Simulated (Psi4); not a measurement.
**CS (carbon monosulfide) at TPSSh/cc-pVTZ**

Aim: the vertical ionisation energy of CS (carbon monosulfide) at TPSSh/cc-pVTZ, from 2 runs. 

The results are computed with Psi4 1.11.

16 further runs of the same task are left out: 16 that didn't finish.

**The experiment to reproduce.**

From NIST CCCBDB, for the gas: dipole moment 1.98 D.

The runs below are set against these values where they give the same quantity.

## (1) Starting point

CS has 2 atoms, charge 0, and is taken as a singlet. SMILES: `[C-]#[S+]`. Geometry: the measured bond length.

Bond lengths: C1–S2 1.535 Å.

## (2) Energy and forces at TPSSh/cc-pVTZ

Contents of cs.dat:

```
memory 1600 mb

molecule {
  0 1
  C      0.00000000     0.00000000     0.00000000
  S      0.00000000     0.00000000     2.90061811
  units au
  symmetry c1
  no_reorient
  no_com
}

set basis cc-pVTZ
set puream true
set e_convergence 1e-09
set d_convergence 1e-08
set scf_type pk
set dft_radial_points 99
set dft_spherical_points 590

energy_value, wavefunction = gradient('tpssh', return_wfn=True)
oeprop(wavefunction, 'LOWDIN_CHARGES', 'DIPOLE', 'QUADRUPOLE', title='TPSSH')
```

Run with:

```bash
psi4 cs.dat cs.out -n 1
```

cs.out:

```text
[...]
  Running in c1 symmetry.
[...]
  Nuclear repulsion =   33.096394064780903
[...]
  Multiplicity = 1
[...]
  Nalpha       = 11
  Nbeta        = 11
[...]
    Number of basis functions: 64
[...]
   @RKS iter   1:  -436.08134419881725   -1.57667e-01   8.90522e-03 ADIIS/DIIS
[...]
   @RKS iter  10:  -436.25971450614634   -1.59162e-12   1.15243e-09 DIIS
[...]
    Orbital Energies [Eh]
    ---------------------
    Doubly Occupied:
       1A    -88.790201     2A    -10.212865     3A     -7.920069
       4A     -5.867214     5A     -5.867214     6A     -5.866192
       7A     -0.814879     8A     -0.509023     9A     -0.345516
      10A     -0.345516    11A     -0.297721
[...]
  @RKS Final Energy:  -436.25971450614634
   => Energetics <=
    Nuclear Repulsion Energy =             33.0963940647809025
    One-Electron Energy =                -665.9658221028100797
    Two-Electron Energy =                 224.5902610572245237
    DFT Exchange-Correlation Energy =     -27.9805475253416986
    Empirical Dispersion Energy =           0.0000000000000000
    VV10 Nonlocal Energy =                  0.0000000000000000
    Total Energy =                       -436.2597145061462811
[...]
  -Total Gradient:
     Atom            X                  Y                   Z
    ------   -----------------  -----------------  -----------------
       1       -0.000000000000    -0.000000000000     0.007185228476
       2       -0.000000000000    -0.000000000000    -0.007190815365
[...]
 Multipole Moments:
 ------------------------------------------------------------------------------------
     Multipole            Electronic (a.u.)      Nuclear  (a.u.)        Total (a.u.)
 ------------------------------------------------------------------------------------
 L = 1.  Multiply by 2.5417464519 to convert [e a0] to [Debye]
 Dipole X            :          0.0000000            0.0000000            0.0000000
 Dipole Y            :         -0.0000000            0.0000000           -0.0000000
 Dipole Z            :        -45.6864407           46.4098898            0.7234491
 Magnitude           :                                                    0.7234491
 L = 2.  Multiply by 1.3450342976 to convert [e a0^2] to [Debye ang]
 Quadrupole XX       :        -13.3793681            0.0000000          -13.3793681
 Quadrupole XY       :          0.0000000            0.0000000            0.0000000
[...]
```

Run time: 7.8 s. Hardware: 1 thread of AMD EPYC 9R45 (Zen 5), shared host; peak memory 0.93 GiB.

## (3) The doublet cation at the same level

Contents of cs.in:

```
memory 1.6 GB

molecule mol {
  1 2
  C
  S 1 1.534941
  symmetry c1
  no_reorient
  no_com
}

set basis cc-pVTZ
set reference uks
set puream true
set e_convergence 1e-09
set d_convergence 1e-08
set scf_type pk
set dft_radial_points 99
set dft_spherical_points 590
set maxiter 100

gradient('tpssh')
print_variables()
```

Run with:

```bash
psi4 -i cs.in -o cs.out -n 1
```

cs.out:

```text
[...]
  Running in c1 symmetry.
[...]
  Nuclear repulsion =   33.096394079199136
[...]
  Multiplicity = 2
[...]
  Nalpha       = 11
  Nbeta        = 10
[...]
    Number of basis functions: 64
[...]
   @UKS iter   1:  -435.78603203811565    1.37645e-01   4.93324e-03 DIIS/ADIIS
[...]
   @UKS iter  12:  -435.84407122719557   -5.00222e-12   9.97641e-09 DIIS
[...]
   @S^2 Observed:                8.141070725E-01
[...]
    Orbital Energies [Eh]
    ---------------------
    Alpha Occupied:
       1A    -89.146516     2A    -10.605761     3A     -8.266339
       4A     -6.217534     5A     -6.211837     6A     -6.211837
       7A     -1.141514     8A     -0.842775     9A     -0.691498
      10A     -0.654865    11A     -0.654865
    Alpha Virtual:
      12A     -0.426481    13A     -0.426481    14A     -0.195950
      15A     -0.025553    16A      0.014725    17A      0.014725
      18A      0.028732    19A      0.028732    20A      0.040801
      21A      0.066074    22A      0.090412    23A      0.090412
      24A      0.134794    25A      0.134794    26A      0.357218
[...]
  @UKS Final Energy:  -435.84407122719557
   => Energetics <=
    Nuclear Repulsion Energy =             33.0963940791991362
    One-Electron Energy =                -658.5031960573642209
    Two-Electron Energy =                 217.2542289412215837
    DFT Exchange-Correlation Energy =     -27.6914981902521617
    Empirical Dispersion Energy =           0.0000000000000000
    VV10 Nonlocal Energy =                  0.0000000000000000
    Total Energy =                       -435.8440712271956272
[...]
 Multipole Moments:
 ------------------------------------------------------------------------------------
     Multipole            Electronic (a.u.)      Nuclear  (a.u.)        Total (a.u.)
 ------------------------------------------------------------------------------------
 L = 1.  Multiply by 2.5417464519 to convert [e a0] to [Debye]
 Dipole X            :         -0.0000000            0.0000000           -0.0000000
 Dipole Y            :          0.0000000            0.0000000            0.0000000
 Dipole Z            :         -0.2850320            0.0110540           -0.2739781
 Magnitude           :                                                    0.2739781
[...]
  -Total Gradient:
     Atom            X                  Y                   Z
    ------   -----------------  -----------------  -----------------
       1        0.000000000000    -0.000000000000    -0.043680428112
       2       -0.000000000000    -0.000000000000     0.043675532536
[...]
```

It took 12 s on 1 thread of AMD EPYC 9R45 (Zen 5), shared host; peak memory 0.93 GiB.

## (4) Summary of results

At TPSSh/cc-pVTZ:

| quantity | value |
| --- | --- |
| singlet CS: total energy | -436.25971 Eh |
| singlet CS: dipole moment | 1.84 D |
| singlet CS: HOMO energy | -8.10 eV |
| singlet CS: LUMO energy | -2.77 eV |
| singlet CS: HOMO–LUMO gap | 5.33 eV |
| singlet CS: largest force on an atom | 0.370 eV/Å |
| doublet cation: total energy | -435.84407 Eh |
| doublet cation: HOMO energy (highest over α and β) | -17.57 eV |
| doublet cation: LUMO energy (lowest over α and β) | -14.27 eV |
| doublet cation: ⟨S²⟩ | 0.814 |
| doublet cation: largest force on an atom | 2.246 eV/Å |
| vertical ionisation energy (to the doublet cation) | 11.310 eV |

In words: Removing an electron at fixed nuclei costs 11.31 eV (1091 kJ/mol). The largest force (singlet CS) is 0.37 eV/Å: the shape isn't a stationary point for this species at this level. −ε(HOMO) before ionisation, 8.10 eV, is 3.21 eV below this ionisation energy. At TPSSh/cc-pVTZ: The measured dipole moment is 1.98 D (NIST CCCBDB); the computed value is 0.14 D (7 %) too low.
